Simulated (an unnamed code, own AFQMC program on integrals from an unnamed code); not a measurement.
# BSiH₂ (doublet): AFQMC on the coupled-cluster ladder at distance Si1–B2 = 1.780 Å, cc-pVDZ

How near does AFQMC come to the top of the ladder for BSiH₂ (doublet)?

Method: cc-pVDZ, frozen cores; program: unnamed code, Gaussian basis, and an in-house AFQMC program on its integrals; all values are calculated.

Plan: PBE (unrestricted); r2SCAN (unrestricted); PBE0 (unrestricted); B3LYP (unrestricted); wB97M-V (unrestricted); B2PLYP (unrestricted); CCSD(T) on UHF; CCSDT(Q) on UHF; Phaseless AFQMC, CISD trial on UHF; Phaseless AFQMC, single-determinant trial on UHF; Free-projection AFQMC, CISD trial on UHF.

3 further runs of the same task are left out: 3 that didn't finish.

## Step 1: The system

The geometry derives from a PBE0/def2-TZVP stationary point (not a proven minimum). One bond is set to the value named and the two fragments are kept rigid.

4 atoms, charge 0, spin multiplicity 2.

Atoms are counted from 1 here; the program's logs count them from 0.

Bond lengths: Si1–B2 1.780 Å, Si1–H3 1.501 Å, Si1–H4 1.501 Å. Angles: B2–Si1–H3 102.8°, B2–Si1–H4 102.8°, H3–Si1–H4 107.0°.

Coordinates:

```xyz
4

Si   -0.0809    0.0000    0.4485
B     0.0771    0.0000   -1.3244
H     0.7139   -1.2068    0.8539
H     0.7139    1.2068    0.8539
```

## Step 2: PBE (unrestricted)

in.yaml

```yaml
crystal:
  periodic: [false, false, false]
  atoms:
    - {symbol: Si, position_ang: [-0.080922, 0.000000, 0.448527]}
    - {symbol: B, position_ang: [0.077116, -0.000001, -1.324443]}
    - {symbol: H, position_ang: [0.713853, -1.206838, 0.853945]}
    - {symbol: H, position_ang: [0.713854, 1.206839, 0.853943]}
basis:
  gaussian: {orbitals: cc-pVDZ}
magnetization: {spin_polarized: true, initial_magnetization: 1}
hamiltonian: {xc: {name: PBE}}
output: {orbitals: {seedname: orbitals}}
```

The run is started by

```console
$ dft run in.yaml --threads 1 --pin off --events-out ev --progress --plain --max-ram 1382MiB
```

What it wrote:

```text
Functional definition: PBE
  name "PBE"
  cite "Perdew, Burke & Ernzerhof, Phys. Rev. Lett. 77, 3865 (1996) doi:10.1103/PhysRevLett.77.3865"
  parent pbe
  parameter kappa = 0.804
  parameter beta = 0.06672455060314922
  exchange = pbe_x(kappa = kappa, mu = beta*pi^2/3)
  correlation = pbe_c(beta = beta)
508 factors; their error is unknown
mean field evaluation 1: about -8574.5289 eV, gradient 1.1e1 eV
mean field evaluation 2: about -8573.9568 eV, gradient 1.3e1 eV
mean field evaluation 4: about -8575.6407 eV, gradient 7.4e-1 eV
mean field evaluation 8: about -8575.6282 eV, gradient 7.1e-2 eV
mean field evaluation 16: about -8575.6283 eV, gradient 2.0e-4 eV
mean field evaluation 32: about -8574.3991 eV, gradient 1.4e-1 eV
mean field -8575.62834736 eV, -315.1485289958 hartree, gradient 4.0e-5 eV, S^2 0.755669; 7 other end points of the search recorded, 0 dependent functions left out
reference -8575.62837677 eV, -315.1485300766 hartree; 11, 10 occupied and 31, 32 virtual orbitals, 508 factors
Total energy: -8575.62837677 eV, -315.1485300766 hartree
```

Wall time 0.93 s (1 thread of AMD EPYC 9R45 (Zen 5), shared host).

From the report: ⟨S²⟩ of the determinant 0.756 (pure doublet: 0.75).

## Step 3: r2SCAN (unrestricted)

Changes to in.yaml since step 2:

```diff
@@ -10,3 +10,2 @@
 magnetization: {spin_polarized: true, initial_magnetization: 1}
-hamiltonian: {xc: {name: PBE}}
-output: {orbitals: {seedname: orbitals}}
+hamiltonian: {xc: {name: r2SCAN}}
```

Launched as before.

What it wrote:

```text
Functional definition: r2SCAN
  name "r2SCAN"
  cite "Furness, Kaplan, Ning, Perdew & Sun, J. Phys. Chem. Lett. 11, 8208 (2020) doi:10.1021/acs.jpclett.0c02405"
  cite "Furness, Kaplan, Ning, Perdew & Sun, J. Phys. Chem. Lett. 11, 9248 (2020) doi:10.1021/acs.jpclett.0c03077"
  parent r2scan
  parameter k0 = 0.174
  parameter k1 = 0.065
  parameter a1 = 4.9479
  exchange = r2scan_x(k0 = k0, k1 = k1, a1 = a1)
  correlation = r2scan_c
508 factors; their error is unknown
mean field evaluation 1: about -8578.8982 eV, gradient 9.0e0 eV
mean field evaluation 2: about -8579.1038 eV, gradient 7.8e0 eV
mean field evaluation 4: about -8579.6982 eV, gradient 8.2e-1 eV
mean field evaluation 8: about -8579.7075 eV, gradient 8.0e-2 eV
mean field evaluation 16: about -8579.6905 eV, gradient 2.6e-3 eV
mean field evaluation 32: about -8579.6532 eV, gradient 6.0e-1 eV
mean field -8579.69050325 eV, -315.2978104713 hartree, gradient 2.7e-5 eV, S^2 0.781049; 3 other end points of the search recorded, 0 dependent functions left out
reference -8579.69051278 eV, -315.2978108215 hartree; 11, 10 occupied and 31, 32 virtual orbitals, 508 factors
Total energy: -8579.69051278 eV, -315.2978108215 hartree
```

Run time: 1.2 s. Hardware: 1 thread of AMD EPYC 9R45 (Zen 5), shared host.

From the report: ⟨S²⟩ of the determinant 0.781 (pure doublet: 0.75).

## Step 4: PBE0 (unrestricted)

Changes to in.yaml since step 3:

```diff
@@ -10,2 +10,3 @@
 magnetization: {spin_polarized: true, initial_magnetization: 1}
-hamiltonian: {xc: {name: r2SCAN}}
+hamiltonian: {xc: {name: PBE0}}
+output: {orbitals: {seedname: orbitals}}
```

Launched as before.

What it wrote, cut to the lines that bear on the results:

```text
Functional definition: PBE0
  name "PBE0"
  cite "Adamo & Barone, J. Chem. Phys. 110, 6158 (1999) doi:10.1063/1.478522"
  cite "Perdew, Burke & Ernzerhof, Phys. Rev. Lett. 77, 3865 (1996) doi:10.1103/PhysRevLett.77.3865"
  parent pbe
[...]
402 factors; integrals over basis functions are off by at most 9.0e-4 eV
[...]
mean field -8576.47962327 eV, -315.1798128084 hartree, gradient 2.3e-6 eV, S^2 0.759732; 4 other end points of the search recorded, 0 dependent functions left out
reference -8576.47964536 eV, -315.1798136201 hartree; 11, 10 occupied and 31, 32 virtual orbitals, 402 factors
Total energy: -8576.47964536 eV, -315.1798136201 hartree
```

Run time: 0.81 s. Hardware: 1 thread of AMD EPYC 9R45 (Zen 5), shared host.

From the report: ⟨S²⟩ of the determinant 0.760 (pure doublet: 0.75).

## Step 5: B3LYP (unrestricted)

Changes to in.yaml since step 4:

```diff
@@ -10,3 +10,2 @@
 magnetization: {spin_polarized: true, initial_magnetization: 1}
-hamiltonian: {xc: {name: PBE0}}
-output: {orbitals: {seedname: orbitals}}
+hamiltonian: {xc: {name: B3LYP}}
```

Launched as before.

What it wrote, cut to the lines that bear on the results:

```text
Functional definition: B3LYP
  name "B3LYP"
  cite "Stephens, Devlin, Chabalowski & Frisch, J. Phys. Chem. 98, 11623 (1994) doi:10.1021/j100096a001"
  cite "Becke, Phys. Rev. A 38, 3098 (1988) doi:10.1103/PhysRevA.38.3098"
  cite "Lee, Yang & Parr, Phys. Rev. B 37, 785 (1988) doi:10.1103/PhysRevB.37.785"
  cite "Vosko, Wilk & Nusair, Can. J. Phys. 58, 1200 (1980) doi:10.1139/p80-159"
[...]
402 factors; integrals over basis functions are off by at most 9.0e-4 eV
[...]
mean field -8581.55898344 eV, -315.3664758518 hartree, gradient 7.4e-6 eV, S^2 0.754122; 3 other end points of the search recorded, 0 dependent functions left out
reference -8581.55918476 eV, -315.3664832503 hartree; 11, 10 occupied and 31, 32 virtual orbitals, 402 factors
Total energy: -8581.55918476 eV, -315.3664832503 hartree
```

Run time: 0.63 s. Hardware: 1 thread of AMD EPYC 9R45 (Zen 5), shared host.

From the report: ⟨S²⟩ of the determinant 0.754 (pure doublet: 0.75).

## Step 6: wB97M-V (unrestricted)

Changes to in.yaml since step 5:

```diff
@@ -10,2 +10,3 @@
 magnetization: {spin_polarized: true, initial_magnetization: 1}
-hamiltonian: {xc: {name: B3LYP}}
+hamiltonian: {xc: {name: wB97M-V}}
+output: {orbitals: {seedname: orbitals}}
```

Same command.

What it wrote, cut to the lines that bear on the results:

```text
Functional definition: wB97M-V
  name "wB97M-V"
  cite "Mardirossian & Head-Gordon, J. Chem. Phys. 144, 214110 (2016) doi:10.1063/1.4952647"
  cite "Becke, J. Chem. Phys. 107, 8554 (1997) doi:10.1063/1.475007"
  cite "Vydrov & Van Voorhis, J. Chem. Phys. 133, 244103 (2010) doi:10.1063/1.3521275"
  # Of w^i u^j: cxij and so on, Table III.
[...]
  gx(w, u) = 1 - cx + cx01*u + cx10*w
  gss(w, u) = css00 + css04*u^4 + css10*w + css20*w^2 + css43*w^4*u^3
  gos(w, u) = cos00 + cos10*w + (cos20 + cos21*u)*w^2 + (cos60 + cos61*u)*w^6
[...]
      + integral(e_c_pw_mod_opposite_spin*gos(b97_w_opposite, b97_u_opposite)) + vv10(b, c)
402 factors; integrals over basis functions are off by at most 9.0e-4 eV
149 factors; integrals over basis functions are off by at most 3.2e-6 eV
[...]
mean field -8579.63026408 eV, -315.2955967229 hartree, gradient 4.6e-5 eV, S^2 0.761114; 3 other end points of the search recorded, 0 dependent functions left out
reference -8579.63029698 eV, -315.2955979316 hartree; 11, 10 occupied and 31, 32 virtual orbitals, 402 factors
Total energy: -8579.63029698 eV, -315.2955979316 hartree
```

Wall time 2.5 s (1 thread of AMD EPYC 9R45 (Zen 5), shared host).

From the report: ⟨S²⟩ of the determinant 0.761 (pure doublet: 0.75).

## Step 7: B2PLYP (unrestricted)

Changes to in.yaml since step 6:

```diff
@@ -10,3 +10,3 @@
 magnetization: {spin_polarized: true, initial_magnetization: 1}
-hamiltonian: {xc: {name: wB97M-V}}
-output: {orbitals: {seedname: orbitals}}
+hamiltonian: {xc: {name: B2PLYP}}
+correlation: {electrons: outside_noble_gas}
```

The command is unchanged.

What it wrote, cut to the lines that bear on the results:

```text
Functional definition: B2PLYP
  name "B2PLYP"
  cite "Grimme, J. Chem. Phys. 124, 034108 (2006) doi:10.1063/1.2148954"
  cite "Becke, Phys. Rev. A 38, 3098 (1988) doi:10.1103/PhysRevA.38.3098"
  cite "Lee, Yang & Parr, Phys. Rev. B 37, 785 (1988) doi:10.1103/PhysRevB.37.785"
[...]
402 factors; integrals over basis functions are off by at most 9.0e-4 eV
[...]
mean field -8574.96185275 eV, -315.1240357705 hartree, gradient 4.6e-6 eV, S^2 0.853687; 4 other end points of the search recorded, 0 dependent functions left out
6 core orbitals not correlated: weight in the atoms' cores, before any rotation towards them, 1.000 or more for the frozen orbitals, at most 0.000 for the correlated occupied ones
reference -8574.96198132 eV, -315.1240404955 hartree; 5, 4 occupied and 31, 32 virtual orbitals, 402 factors
second order -5.40149282 eV of doubles, -0.00000000 eV of singles
Total energy: -8576.42038438 eV, -315.1776358194 hartree
```

Run time: 1.3 s. Hardware: 1 thread of AMD EPYC 9R45 (Zen 5), shared host.

From the report: ⟨S²⟩ of the determinant 0.854 (pure doublet: 0.75).

## Step 8: CCSD(T) on UHF

Changes to in.yaml since step 7:

```diff
@@ -10,3 +10,2 @@
 magnetization: {spin_polarized: true, initial_magnetization: 1}
-hamiltonian: {xc: {name: B2PLYP}}
-correlation: {electrons: outside_noble_gas}
+correlation: {method: ccsd_t, electrons: outside_noble_gas, hamiltonian_folder: ham}
```

Same command.

What it wrote, cut to the lines that bear on the results:

```text
Functional definition: HF
  name "HF"
  cite "Fock, Z. Phys. 61, 126 (1930) doi:10.1007/BF01340294"
  parent pbe
[...]
402 factors; integrals over basis functions are off by at most 9.0e-4 eV
[...]
mean field -8560.72443183 eV, -314.6008202024 hartree, gradient 2.7e-6 eV, S^2 1.343876; 19 other end points of the search recorded, 0 dependent functions left out
determinant -8560.72443183 eV, -314.6008202024 hartree, with singles and doubles -8565.52847090 eV, -314.7773653818 hartree
determinant -8560.51719220 eV, -314.5932042862 hartree, with singles and doubles -8565.52355929 eV, -314.7771848835 hartree
determinant -8560.16968342 eV, -314.5804335743 hartree, with singles and doubles -8564.37898296 eV, -314.7351224793 hartree
determinant -8559.66934616 eV, -314.5620465192 hartree, with singles and doubles -8564.14804349 eV, -314.7266356103 hartree
[...]
determinant -8558.56555928 eV, -314.5214830993 hartree, with singles and doubles -8564.17594885 eV, -314.7276611131 hartree
determinant -8558.37399742 eV, -314.5144433311 hartree, with singles and doubles -8563.02514602 eV, -314.6853698894 hartree
determinant -8560.72443183 eV, -314.6008202024 hartree, with singles and doubles -8565.56197637 eV, -314.7785966852 hartree
determinant -8560.51719220 eV, -314.5932042862 hartree, with singles and doubles -8565.56207501 eV, -314.7786003102 hartree
6 core orbitals not correlated: weight in the atoms' cores, before any rotation towards them, 1.000 or more for the frozen orbitals, at most 0.000 for the correlated occupied ones
reference -8560.51719220 eV, -314.5932042862 hartree; 5, 4 occupied and 31, 32 virtual orbitals, 402 factors
second order -3.62120818 eV of doubles, -0.00000000 eV of singles
cycle   1  -5.04488439 eV  change   -1.6e-6 eV  update   3.3e-6
perturbative correction -0.24494802 eV, -0.0090016736 hartree
Total energy: -8565.80702461 eV, -314.7876020418 hartree
```

It took 2.7 s on 1 thread of AMD EPYC 9R45 (Zen 5), shared host.

From the report: ⟨S²⟩ of the determinant 1.187 (pure doublet: 0.75); correlation -5.2898 eV; T1 0.093; largest double amplitude 0.16.

This run also writes the integrals to the folder ham.

(Part 1 of 2 ends here.)
